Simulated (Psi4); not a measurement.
# TPSSh/cc-pVDZ run of SCl2O2 (sulfuryl chloride)

Aim: the vertical ionisation energy of SCl2O2 (sulfuryl chloride) at TPSSh/cc-pVDZ, from 2 runs. 

The calculation is run with Psi4 1.11.

3 further runs of the same task are left out: 2 that didn't finish, 1 set aside as unsound or not needed.

**Experimental background.**

NIST CCCBDB quotes, for the gas: dipole moment 1.81 D.

How close the calculation comes is told below.

## 1. Starting point

The species is SCl2O2 (5 atoms), meant as a singlet with charge 0. SMILES: `O=S(=O)(Cl)Cl`. Geometry: relaxed at PBE0-D4/def2-TZVP.

Bond lengths: O1–S2 1.415 Å, S2–O3 1.416 Å, S2–Cl4 2.013 Å, S2–Cl5 2.013 Å. Angles: O1–S2–O3 123.0°, O1–S2–Cl4 107.8°, O1–S2–Cl5 107.8°, O3–S2–Cl4 107.8°, O3–S2–Cl5 107.8°, Cl4–S2–Cl5 100.5°.

## 2. The energy at TPSSh/cc-pVDZ

The input, input.inp:

```
memory 1.6 GB

molecule {
  O      0.866100     0.300300    -1.246600
  S     -0.068500     0.126800    -0.197800
  O     -1.381700     0.653700    -0.241000
  Cl    -0.209600    -1.845200     0.179900
  Cl     0.793700     0.764400     1.505600
  symmetry c1
}

set globals {
  basis                cc-pVDZ
  reference            rks
  puream               true
  e_convergence        1e-09
  d_convergence        1e-08
  scf_type             pk
  dft_radial_points    99
  dft_spherical_points 590
}

result, w = energy('tpssh', return_wfn=True)
print_variables()
```

Launch:

```console
psi4 -i input.inp -o input.out -n 1
```

input.out:

```text
[...]
  Running in c1 symmetry.
[...]
  Nuclear repulsion =  404.866142157148261
[...]
  Multiplicity = 1
[...]
  Nalpha       = 33
  Nbeta        = 33
[...]
    Number of basis functions: 82
[...]
   @RKS iter   1: -1468.71444384885081    8.23808e-01   1.07447e-02 DIIS/ADIIS
[...]
   @RKS iter  12: -1469.00984749811391   -1.36424e-12   3.85722e-09 DIIS
[...]
    Orbital Energies [Eh]
    ---------------------
    Doubly Occupied:
       1A   -101.434078     2A   -101.434065     3A    -89.024919
       4A    -19.122982     5A    -19.122954     6A     -9.428504
       7A     -9.428464     8A     -8.133597     9A     -7.177699
      10A     -7.177685    11A     -7.166378    12A     -7.166364
      13A     -7.165905    14A     -7.165891    15A     -6.083044
      16A     -6.082967    17A     -6.082404    18A     -1.169365
      19A     -1.061683    20A     -0.896008    21A     -0.859710
      22A     -0.645532    23A     -0.550917    24A     -0.523849
      25A     -0.494003    26A     -0.392384    27A     -0.389616
      28A     -0.385936    29A     -0.376510    30A     -0.365018
      31A     -0.333109    32A     -0.328320    33A     -0.324508
[...]
  @RKS Final Energy: -1469.00984749811391
   => Energetics <=
    Nuclear Repulsion Energy =            404.8661421571482606
    One-Electron Energy =               -2831.5262349676349913
    Two-Electron Energy =                1047.5729170215549857
    DFT Exchange-Correlation Energy =     -89.9226717091822110
    Empirical Dispersion Energy =           0.0000000000000000
    VV10 Nonlocal Energy =                  0.0000000000000000
    Total Energy =                      -1469.0098474981139134
[...]
 Multipole Moments:
 ------------------------------------------------------------------------------------
     Multipole            Electronic (a.u.)      Nuclear  (a.u.)        Total (a.u.)
 ------------------------------------------------------------------------------------
 L = 1.  Multiply by 2.5417464519 to convert [e a0] to [Debye]
 Dipole X            :          0.5486935           -0.4051014            0.1435921
 Dipole Y            :         -1.0150902            0.7495985           -0.2654917
 Dipole Z            :          1.5825507           -1.1689849            0.4135658
 Magnitude           :                                                    0.5119973
[...]
```

Run time: 22 s. Hardware: 1 thread of AMD EPYC 9R45 (Zen 5), shared host; peak memory 1.1 GiB.

## 3. The doublet cation

The input, calc.inp:

```
memory 1600 mb

molecule molecule1 {
  1 2
  O      0.866100     0.300300    -1.246600
  S     -0.068500     0.126800    -0.197800
  O     -1.381700     0.653700    -0.241000
  Cl    -0.209600    -1.845200     0.179900
  Cl     0.793700     0.764400     1.505600
  symmetry c1
  no_reorient
  no_com
}

set {
  basis                cc-pVDZ
  reference            uks
  puream               true
  e_convergence        1e-09
  d_convergence        1e-08
  scf_type             pk
  dft_radial_points    99
  dft_spherical_points 590
  maxiter              200
}

energy_value, wavefunction = energy("tpssh", return_wfn=True)
oeprop(wavefunction, "MULLIKEN_CHARGES", "DIPOLE", "QUADRUPOLE")
```

Launch:

```console
psi4 calc.inp calc.out -n 1
```

calc.out, cut to the lines that bear on the results:

```text
[...]
  Running in c1 symmetry.
[...]
  Nuclear repulsion =  404.866142157148261
[...]
  Multiplicity = 2
[...]
  Nalpha       = 33
  Nbeta        = 32
[...]
    Number of basis functions: 82
[...]
   @UKS iter   1: -1468.21391267510876    1.32434e+00   1.12698e-02 DIIS/ADIIS
[...]
   @UKS iter  21: -1468.58110346005856   -5.22959e-12   6.31549e-09 DIIS
[...]
   @S^2 Observed:                7.572425087E-01
[...]
  @UKS Final Energy: -1468.58110346005856
   => Energetics <=
    Nuclear Repulsion Energy =            404.8661421571482606
    One-Electron Energy =               -2814.7560928641405553
    Two-Electron Energy =                1030.8591982885761809
    DFT Exchange-Correlation Energy =     -89.5503510416424291
    Empirical Dispersion Energy =           0.0000000000000000
    VV10 Nonlocal Energy =                  0.0000000000000000
    Total Energy =                      -1468.5811034600585572
[...]
 Multipole Moments:
 ------------------------------------------------------------------------------------
     Multipole            Electronic (a.u.)      Nuclear  (a.u.)        Total (a.u.)
 ------------------------------------------------------------------------------------
 L = 1.  Multiply by 2.5417464519 to convert [e a0] to [Debye]
 Dipole X            :         -8.6312181            8.8985314            0.2673132
 Dipole Y            :         15.9702012          -16.4648058           -0.4946045
 Dipole Z            :        -24.9059267           25.6774096            0.7714829
 Magnitude           :                                                    0.9546077
 L = 2.  Multiply by 1.3450342976 to convert [e a0^2] to [Debye ang]
 Quadrupole XX       :       -149.0198765          117.1488897          -31.8709868
 Quadrupole XY       :        -40.0852211           41.4414821            1.3562610
[...]
  Mulliken Charges: (a.u.)
   Center  Symbol    Alpha    Beta     Spin     Total
       1     O     4.22191  3.88686  0.33505 -0.10876
       2     S     7.57045  7.67321 -0.10275  0.75634
       3     O     4.22212  3.88663  0.33549 -0.10875
       4    CL     8.49273  8.27670  0.21603  0.23057
       5    CL     8.49279  8.27660  0.21619  0.23061
   Total alpha = 33.00000, Total beta = 32.00000, Total charge =  1.00000
    Psi4 run time: 0:00:48.35
```

Wall time 49 s (1 thread of AMD EPYC 9R45 (Zen 5), shared host); peak memory 1.1 GiB.

## 4. Summary of results

At TPSSh/cc-pVDZ:

| quantity | value |
| --- | --- |
| singlet SCl2O2: total energy | -1469.00985 Eh |
| singlet SCl2O2: dipole moment | 1.30 D |
| singlet SCl2O2: HOMO energy | -8.83 eV |
| singlet SCl2O2: LUMO energy | -3.33 eV |
| singlet SCl2O2: HOMO–LUMO gap | 5.50 eV |
| doublet cation: total energy | -1468.58110 Eh |
| doublet cation: HOMO energy (highest over α and β) | -15.24 eV |
| doublet cation: LUMO energy (lowest over α and β) | -14.49 eV |
| doublet cation: ⟨S²⟩ | 0.757 |
| vertical ionisation energy (to the doublet cation) | 11.667 eV |

In words: The vertical ionisation energy comes to 11.67 eV (269 kcal/mol). The negative HOMO energy of the first species, 8.83 eV, lies 2.84 eV below that difference. At TPSSh/cc-pVDZ: The measured dipole moment is 1.81 D (NIST CCCBDB); the computed value is 0.51 D (28 %) too low. Mulliken charges (doublet cation) run from -0.11 on O1 to +0.76 on S2; they depend strongly on the basis.
